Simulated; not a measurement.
CaCl₂ (Pnnm, No. 58), treated with r²SCAN+rVV10 (plane waves, PAW).

Settings: plane-wave cutoff 560 eV, 8×6×6 k mesh (along the axes of the cell as run), Fermi–Dirac smearing 0.01 eV, scalar-relativistic PAW data made under PBE.

Cell (relaxed at this level):

```cif
data_Ca2Cl4
_chemical_formula_sum 'Ca2 Cl4'
_space_group_name_H-M_alt 'Pnnm'
_space_group_IT_number 58
_space_group_name_Hall '-P 2 2n'
_cell_length_a 6.16181
_cell_length_b 6.45711
_cell_length_c 4.12585
_cell_angle_alpha 90.000
_cell_angle_beta 90.000
_cell_angle_gamma 90.000
loop_
_space_group_symop_operation_xyz
  'x, y, z'
  '-x, -y, -z'
  '-x, -y, z'
  'x, y, -z'
  'x+1/2, -y+1/2, -z+1/2'
  '-x+1/2, y+1/2, z+1/2'
  '-x+1/2, y+1/2, -z+1/2'
  'x+1/2, -y+1/2, z+1/2'
loop_
_atom_site_label
_atom_site_type_symbol
_atom_site_symmetry_multiplicity
_atom_site_Wyckoff_symbol
_atom_site_fract_x
_atom_site_fract_y
_atom_site_fract_z
_atom_site_occupancy
Ca1 Ca 2 a 0.00000 0.00000 0.00000 1
Cl1 Cl 4 g 0.26254 0.34071 0.00000 1
```

### Question
Estimate the bulk modulus B0 and band gap that the calculation returns.

### Answer

* **bulk modulus B0**: 27.8 GPa
* **band gap**: 6.03 eV (direct)

Measured, for comparison: band gap 6.9 eV (temperature not stated, no zero-point or thermal correction; as tabulated in Aguado et al. (1999), arXiv:cond-mat/9901145). Computed (rounded) less measured: band gap -0.87 eV.

Note: the bulk modulus comes from volumes at which shape and atoms were relaxed.

The computed numbers hold no vibrational or temperature effects.

The program is a code for electronic structure.
